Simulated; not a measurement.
# AlH₃ (singlet): B97M-V, PBE0 over a scan of the distance Al1–H3, cc-pVDZ

Aim: run AlH₃ (singlet) with these functionals over a scan of the distance Al1–H3, and hold them against the top wave-function level at the same points.

Program: an electronic-structure code, Gaussian basis. Level of theory: cc-pVDZ, all electrons in the functionals. These are calculated values, not measurements.

The runs, in order: B97M-V, PBE0, at 1.280 Å; 1.437 Å; 1.586 Å; 1.725 Å; 1.891 Å; 2.185 Å; 2.544 Å; 2.889 Å; 3.548 Å; 4.234 Å; 5.462 Å.

21 further runs of the same task are left out: 9 for a known fault of the program, 9 that didn't finish, 3 set aside as unsound or not needed.

**1. What is computed**

The geometry derives from a PBE0/def2-TZVP stationary point (not a proven minimum). One bond is set to the value named and the two fragments are kept rigid.

4 atoms, charge 0, spin multiplicity 1.

Atoms are counted from 1 here; the program's logs count them from 0.

Bond lengths: Al1–H2 1.586 Å, Al1–H3 1.586 Å, Al1–H4 1.586 Å. Angles: H2–Al1–H3 120.0°, H2–Al1–H4 120.0°, H3–Al1–H4 120.0°.

As a file:

```
Al    0.0000    0.0000    0.0000
H     1.5858    0.0151   -0.0001
H    -0.8059    1.3658   -0.0028
H    -0.7799   -1.3808    0.0029
```

No dispersion term is added; B97M-V holds VV10 nonlocal correlation.

The geometry shown and the zero of energy belong to the point 1.586 Å. The yardstick, FCI, and other wave-function levels (R restricted, U unrestricted, valence and pair active spaces) come from earlier runs.

**2. B97M-V, 1.280 Å**

in.yaml

```yaml
crystal:
  periodic: [false, false, false]
  atoms:
    - {symbol: Al, position_ang: [-0.005221, 0.008848, -0.000018]}
    - {symbol: H, position_ang: [1.580555, 0.023899, -0.000101]}
    - {symbol: H, position_ang: [-0.655713, 1.111235, -0.002270]}
    - {symbol: H, position_ang: [-0.785074, -1.371997, 0.002855]}
basis:
  gaussian: {orbitals: cc-pVDZ}
hamiltonian: {xc: {name: B97M-V}}
```

On the command line:

```bash
$ dft run in.yaml --threads 1 --pin off --events-out ev --progress --plain --max-ram 2393MiB
```

What it wrote (excerpt; [...] marks lines left out):

```text
Functional definition: B97M-V
  name "B97M-V"
  cite "Mardirossian & Head-Gordon, J. Chem. Phys. 142, 074111 (2015) doi:10.1063/1.4907719"
  cite "Becke, J. Chem. Phys. 107, 8554 (1997) doi:10.1063/1.475007"
  cite "Vydrov & Van Voorhis, J. Chem. Phys. 133, 244103 (2010) doi:10.1063/1.3521275"
  # Of w^i u^j: cxij and so on, Table III.
[...]
  gx(w, u) = cx00 + cx01*u + cx02*u^2 + (cx10 + cx11*u)*w
  gss(w, u) = css00 + css02*u^2 + css10*w + (css32*w^3 + css42*w^4)*u^2
  gos(w, u) = cos00 + cos01*u + cos03*u^3 + cos10*w + cos32*w^3*u^2
[...]
      + integral(e_c_pw_mod_opposite_spin*gos(b97_w_opposite, b97_u_opposite)) + vv10(b, c)
308 factors; integrals over basis functions are off by at most 1.2e-3 eV
[...]
mean field -6642.36043871 eV, -244.1022437690 hartree, gradient 8.5e-6 eV, S^2 0.000000; 0 other end points of the search recorded, 0 dependent functions left out
reference -6642.36049506 eV, -244.1022458399 hartree; 8, 8 occupied and 25, 25 virtual orbitals, 308 factors
Total energy: -6642.36049506 eV, -244.1022458399 hartree
```

Run time: 1.3 s. Hardware: 1 thread of Arm Neoverse V2, shared host.

**3. B97M-V, 1.437 Å**

in.yaml

```yaml
crystal:
  periodic: [false, false, false]
  atoms:
    - {symbol: Al, position_ang: [-0.002541, 0.004306, -0.000009]}
    - {symbol: H, position_ang: [1.583235, 0.019357, -0.000092]}
    - {symbol: H, position_ang: [-0.732820, 1.241907, -0.002537]}
    - {symbol: H, position_ang: [-0.782395, -1.376538, 0.002864]}
basis:
  gaussian: {orbitals: cc-pVDZ}
hamiltonian: {xc: {name: B97M-V}}
```

Same command.

What it wrote (excerpt; [...] marks lines left out):

```text
Functional definition: B97M-V
  name "B97M-V"
  cite "Mardirossian & Head-Gordon, J. Chem. Phys. 142, 074111 (2015) doi:10.1063/1.4907719"
  cite "Becke, J. Chem. Phys. 107, 8554 (1997) doi:10.1063/1.475007"
  cite "Vydrov & Van Voorhis, J. Chem. Phys. 133, 244103 (2010) doi:10.1063/1.3521275"
  # Of w^i u^j: cxij and so on, Table III.
[...]
  gx(w, u) = cx00 + cx01*u + cx02*u^2 + (cx10 + cx11*u)*w
[...]
      + integral(e_c_pw_mod_opposite_spin*gos(b97_w_opposite, b97_u_opposite)) + vv10(b, c)
308 factors; integrals over basis functions are off by at most 1.1e-3 eV
[...]
mean field -6643.11554932 eV, -244.1299935720 hartree, gradient 7.3e-6 eV, S^2 0.000000; 0 other end points of the search recorded, 0 dependent functions left out
reference -6643.11560571 eV, -244.1299956442 hartree; 8, 8 occupied and 25, 25 virtual orbitals, 308 factors
Total energy: -6643.11560571 eV, -244.1299956442 hartree
```

Wall time 1.3 s (1 thread of Arm Neoverse V2, shared host).

**4. B97M-V, 1.586 Å**

in.yaml

```yaml
crystal:
  periodic: [false, false, false]
  atoms:
    - {symbol: Al, position_ang: [0.000000, 0.000000, 0.000000]}
    - {symbol: H, position_ang: [1.585776, 0.015051, -0.000083]}
    - {symbol: H, position_ang: [-0.805923, 1.365794, -0.002790]}
    - {symbol: H, position_ang: [-0.779853, -1.380845, 0.002873]}
basis:
  gaussian: {orbitals: cc-pVDZ}
hamiltonian: {xc: {name: B97M-V}}
```

Same command.

What it wrote (excerpt; [...] marks lines left out):

```text
Functional definition: B97M-V
  name "B97M-V"
  cite "Mardirossian & Head-Gordon, J. Chem. Phys. 142, 074111 (2015) doi:10.1063/1.4907719"
  cite "Becke, J. Chem. Phys. 107, 8554 (1997) doi:10.1063/1.475007"
  cite "Vydrov & Van Voorhis, J. Chem. Phys. 133, 244103 (2010) doi:10.1063/1.3521275"
  # Of w^i u^j: cxij and so on, Table III.
[...]
  gx(w, u) = cx00 + cx01*u + cx02*u^2 + (cx10 + cx11*u)*w
[...]
      + integral(e_c_pw_mod_opposite_spin*gos(b97_w_opposite, b97_u_opposite)) + vv10(b, c)
308 factors; integrals over basis functions are off by at most 1.0e-3 eV
[...]
mean field -6643.29503767 eV, -244.1365896474 hartree, gradient 2.6e-5 eV, S^2 0.000000; 0 other end points of the search recorded, 0 dependent functions left out
reference -6643.29509389 eV, -244.1365917134 hartree; 8, 8 occupied and 25, 25 virtual orbitals, 308 factors
Total energy: -6643.29509389 eV, -244.1365917134 hartree
```

Run time: 1.3 s. Hardware: 1 thread of Arm Neoverse V2, shared host.

**5. B97M-V, 1.725 Å**

in.yaml

```yaml
crystal:
  periodic: [false, false, false]
  atoms:
    - {symbol: Al, position_ang: [0.002376, -0.004026, 0.000008]}
    - {symbol: H, position_ang: [1.588151, 0.011026, -0.000075]}
    - {symbol: H, position_ang: [-0.874265, 1.481611, -0.003027]}
    - {symbol: H, position_ang: [-0.777477, -1.384871, 0.002881]}
basis:
  gaussian: {orbitals: cc-pVDZ}
hamiltonian: {xc: {name: B97M-V}}
```

Same command.

What it wrote (excerpt; [...] marks lines left out):

```text
Functional definition: B97M-V
  name "B97M-V"
  cite "Mardirossian & Head-Gordon, J. Chem. Phys. 142, 074111 (2015) doi:10.1063/1.4907719"
  cite "Becke, J. Chem. Phys. 107, 8554 (1997) doi:10.1063/1.475007"
  cite "Vydrov & Van Voorhis, J. Chem. Phys. 133, 244103 (2010) doi:10.1063/1.3521275"
  # Of w^i u^j: cxij and so on, Table III.
[...]
  gx(w, u) = cx00 + cx01*u + cx02*u^2 + (cx10 + cx11*u)*w
[...]
      + integral(e_c_pw_mod_opposite_spin*gos(b97_w_opposite, b97_u_opposite)) + vv10(b, c)
308 factors; integrals over basis functions are off by at most 1.0e-3 eV
[...]
mean field -6643.19474553 eV, -244.1329039793 hartree, gradient 3.6e-5 eV, S^2 0.000000; 0 other end points of the search recorded, 0 dependent functions left out
reference -6643.19480150 eV, -244.1329060359 hartree; 8, 8 occupied and 25, 25 virtual orbitals, 308 factors
Total energy: -6643.19480150 eV, -244.1329060359 hartree
```

It took 1.3 s on 1 thread of Arm Neoverse V2, shared host.

From 1.586 Å: +0.100 eV.

**6. B97M-V, 1.891 Å**

in.yaml

```yaml
crystal:
  periodic: [false, false, false]
  atoms:
    - {symbol: Al, position_ang: [0.005209, -0.008828, 0.000018]}
    - {symbol: H, position_ang: [1.590985, 0.006223, -0.000065]}
    - {symbol: H, position_ang: [-0.955791, 1.619775, -0.003309]}
    - {symbol: H, position_ang: [-0.774643, -1.389673, 0.002891]}
basis:
  gaussian: {orbitals: cc-pVDZ}
hamiltonian: {xc: {name: B97M-V}}
```

The command is unchanged.

What it wrote (excerpt; [...] marks lines left out):

```text
Functional definition: B97M-V
  name "B97M-V"
  cite "Mardirossian & Head-Gordon, J. Chem. Phys. 142, 074111 (2015) doi:10.1063/1.4907719"
  cite "Becke, J. Chem. Phys. 107, 8554 (1997) doi:10.1063/1.475007"
  cite "Vydrov & Van Voorhis, J. Chem. Phys. 133, 244103 (2010) doi:10.1063/1.3521275"
  # Of w^i u^j: cxij and so on, Table III.
[...]
  gx(w, u) = cx00 + cx01*u + cx02*u^2 + (cx10 + cx11*u)*w
[...]
      + integral(e_c_pw_mod_opposite_spin*gos(b97_w_opposite, b97_u_opposite)) + vv10(b, c)
308 factors; integrals over basis functions are off by at most 1.4e-3 eV
[...]
mean field -6642.89162304 eV, -244.1217644330 hartree, gradient 4.6e-5 eV, S^2 0.000000; 0 other end points of the search recorded, 0 dependent functions left out
reference -6642.89167876 eV, -244.1217664808 hartree; 8, 8 occupied and 25, 25 virtual orbitals, 308 factors
Total energy: -6642.89167876 eV, -244.1217664808 hartree
```

It took 1.3 s on 1 thread of Arm Neoverse V2, shared host.

From 1.586 Å: +0.403 eV.

**7. B97M-V, 2.185 Å**

in.yaml

```yaml
crystal:
  periodic: [false, false, false]
  atoms:
    - {symbol: Al, position_ang: [0.010228, -0.017334, 0.000035]}
    - {symbol: H, position_ang: [1.596004, -0.002283, -0.000048]}
    - {symbol: H, position_ang: [-1.100182, 1.864473, -0.003809]}
    - {symbol: H, position_ang: [-0.769625, -1.398179, 0.002908]}
basis:
  gaussian: {orbitals: cc-pVDZ}
hamiltonian: {xc: {name: B97M-V}}
```

Launched as before.

What it wrote (excerpt; [...] marks lines left out):

```text
Functional definition: B97M-V
  name "B97M-V"
  cite "Mardirossian & Head-Gordon, J. Chem. Phys. 142, 074111 (2015) doi:10.1063/1.4907719"
  cite "Becke, J. Chem. Phys. 107, 8554 (1997) doi:10.1063/1.475007"
  cite "Vydrov & Van Voorhis, J. Chem. Phys. 133, 244103 (2010) doi:10.1063/1.3521275"
  # Of w^i u^j: cxij and so on, Table III.
[...]
  gx(w, u) = cx00 + cx01*u + cx02*u^2 + (cx10 + cx11*u)*w
[...]
      + integral(e_c_pw_mod_opposite_spin*gos(b97_w_opposite, b97_u_opposite)) + vv10(b, c)
308 factors; integrals over basis functions are off by at most 1.5e-3 eV
[...]
mean field -6642.16334458 eV, -244.0950006933 hartree, gradient 1.3e-5 eV, S^2 0.000000; 0 other end points of the search recorded, 0 dependent functions left out
reference -6642.16340024 eV, -244.0950027389 hartree; 8, 8 occupied and 25, 25 virtual orbitals, 308 factors
Total energy: -6642.16340024 eV, -244.0950027389 hartree
```

Run time: 1.4 s. Hardware: 1 thread of Arm Neoverse V2, shared host.

From 1.586 Å: +1.132 eV.

**8. B97M-V, 2.544 Å**

in.yaml

```yaml
crystal:
  periodic: [false, false, false]
  atoms:
    - {symbol: Al, position_ang: [0.016357, -0.027720, 0.000057]}
    - {symbol: H, position_ang: [1.602133, -0.012669, -0.000026]}
    - {symbol: H, position_ang: [-1.276496, 2.163272, -0.004419]}
    - {symbol: H, position_ang: [-0.763496, -1.408565, 0.002930]}
basis:
  gaussian: {orbitals: cc-pVDZ}
magnetization: {spin_polarized: true, initial_magnetization: 0}
hamiltonian: {xc: {name: B97M-V}}
```

Same command.

What it wrote (excerpt; [...] marks lines left out):

```text
Functional definition: B97M-V
  name "B97M-V"
  cite "Mardirossian & Head-Gordon, J. Chem. Phys. 142, 074111 (2015) doi:10.1063/1.4907719"
  cite "Becke, J. Chem. Phys. 107, 8554 (1997) doi:10.1063/1.475007"
  cite "Vydrov & Van Voorhis, J. Chem. Phys. 133, 244103 (2010) doi:10.1063/1.3521275"
  # Of w^i u^j: cxij and so on, Table III.
[...]
  gx(w, u) = cx00 + cx01*u + cx02*u^2 + (cx10 + cx11*u)*w
[...]
      + integral(e_c_pw_mod_opposite_spin*gos(b97_w_opposite, b97_u_opposite)) + vv10(b, c)
308 factors; integrals over basis functions are off by at most 1.1e-3 eV
[...]
mean field -6641.24852518 eV, -244.0613817005 hartree, gradient 4.3e-5 eV, S^2 0.000000; 1 other end points of the search recorded, 0 dependent functions left out
reference -6641.24858133 eV, -244.0613837640 hartree; 8, 8 occupied and 25, 25 virtual orbitals, 308 factors
Total energy: -6641.24858133 eV, -244.0613837640 hartree
```

Run time: 2.3 s. Hardware: 1 thread of Arm Neoverse V2, shared host.

From the report: ⟨S²⟩ of the determinant 0.000 (pure singlet: 0.00).

From 1.586 Å: +2.047 eV.

**9. B97M-V, 2.889 Å**

in.yaml

```yaml
crystal:
  periodic: [false, false, false]
  atoms:
    - {symbol: Al, position_ang: [0.022247, -0.037701, 0.000077]}
    - {symbol: H, position_ang: [1.608023, -0.022650, -0.000006]}
    - {symbol: H, position_ang: [-1.445935, 2.450418, -0.005006]}
    - {symbol: H, position_ang: [-0.757606, -1.418546, 0.002950]}
basis:
  gaussian: {orbitals: cc-pVDZ}
magnetization: {spin_polarized: true, initial_magnetization: 0}
hamiltonian: {xc: {name: B97M-V}}
```

Same command.

What it wrote (excerpt; [...] marks lines left out):

```text
Functional definition: B97M-V
  name "B97M-V"
  cite "Mardirossian & Head-Gordon, J. Chem. Phys. 142, 074111 (2015) doi:10.1063/1.4907719"
  cite "Becke, J. Chem. Phys. 107, 8554 (1997) doi:10.1063/1.475007"
  cite "Vydrov & Van Voorhis, J. Chem. Phys. 133, 244103 (2010) doi:10.1063/1.3521275"
  # Of w^i u^j: cxij and so on, Table III.
[...]
  gx(w, u) = cx00 + cx01*u + cx02*u^2 + (cx10 + cx11*u)*w
[...]
      + integral(e_c_pw_mod_opposite_spin*gos(b97_w_opposite, b97_u_opposite)) + vv10(b, c)
308 factors; integrals over basis functions are off by at most 1.1e-3 eV
[...]
mean field -6640.47463196 eV, -244.0329416491 hartree, gradient 1.5e-6 eV, S^2 0.000000; 1 other end points of the search recorded, 0 dependent functions left out
reference -6640.47468861 eV, -244.0329437309 hartree; 8, 8 occupied and 25, 25 virtual orbitals, 308 factors
Total energy: -6640.47468861 eV, -244.0329437309 hartree
```

It took 3.2 s on 1 thread of Arm Neoverse V2, shared host.

From the report: ⟨S²⟩ of the determinant 0.000 (pure singlet: 0.00).

From 1.586 Å: +2.820 eV.

**10. B97M-V, 3.548 Å**

in.yaml

```yaml
crystal:
  periodic: [false, false, false]
  atoms:
    - {symbol: Al, position_ang: [0.033497, -0.056767, 0.000116]}
    - {symbol: H, position_ang: [1.619273, -0.041715, 0.000033]}
    - {symbol: H, position_ang: [-1.769586, 2.998910, -0.006126]}
    - {symbol: H, position_ang: [-0.746356, -1.437612, 0.002989]}
basis:
  gaussian: {orbitals: cc-pVDZ}
magnetization: {spin_polarized: true, initial_magnetization: 0}
hamiltonian: {xc: {name: B97M-V}}
```

Same command.

What it wrote (excerpt; [...] marks lines left out):

```text
Functional definition: B97M-V
  name "B97M-V"
  cite "Mardirossian & Head-Gordon, J. Chem. Phys. 142, 074111 (2015) doi:10.1063/1.4907719"
  cite "Becke, J. Chem. Phys. 107, 8554 (1997) doi:10.1063/1.475007"
  cite "Vydrov & Van Voorhis, J. Chem. Phys. 133, 244103 (2010) doi:10.1063/1.3521275"
  # Of w^i u^j: cxij and so on, Table III.
[...]
  gx(w, u) = cx00 + cx01*u + cx02*u^2 + (cx10 + cx11*u)*w
[...]
      + integral(e_c_pw_mod_opposite_spin*gos(b97_w_opposite, b97_u_opposite)) + vv10(b, c)
309 factors; integrals over basis functions are off by at most 1.1e-3 eV
[...]
mean field -6639.67193650 eV, -244.0034431352 hartree, gradient 6.2e-5 eV, S^2 0.674039; 3 other end points of the search recorded, 0 dependent functions left out
reference -6639.67199618 eV, -244.0034453282 hartree; 8, 8 occupied and 25, 25 virtual orbitals, 309 factors
Total energy: -6639.67199618 eV, -244.0034453282 hartree
```

Wall time 7.5 s (1 thread of Arm Neoverse V2, shared host).

From the report: ⟨S²⟩ of the determinant 0.674 (pure singlet: 0.00). The determinant is far from a pure spin state, so its energy mixes those of several spin states (harmless only where they are near-degenerate, as at dissociation).

From 1.586 Å: +3.623 eV.

(Part 1 of 3 ends here.)
